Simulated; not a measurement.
Cubic perovskite BaTiO3 (cubic high-temperature phase) was calculated with PBEsol+SOC (PAW).

Run with plane-wave cutoff 520 eV, 8×8×8 k mesh, Fermi–Dirac smearing 0.01 eV, PAW data made under PBE.

Response to compression and expansion:

```csv
V (Å³/atom),P (GPa),direct gap at Γ (eV)
11.763,12.81,1.865
12.013,8.06,1.856
12.263,3.81,1.844
12.514,0.00,1.830
12.764,-3.41,1.815
13.014,-6.47,1.797
13.264,-9.20,1.779
```

The gap at Γ does not follow one straight line over these volumes. It is not the smallest gap: at zero pressure that is indirect, from R to Γ, at 1.80 eV.

Measured, for comparison: band gap 3.2 eV (phase and temperature not stated, not corrected to a static lattice; as tabulated in Matsushita et al. (2011), arXiv:1104.2769).

Note: the atoms were held on the ideal cubic sites at every volume. At low temperature BaTiO3 distorts away from this structure and becomes ferroelectric.

The program is an electronic-structure code.
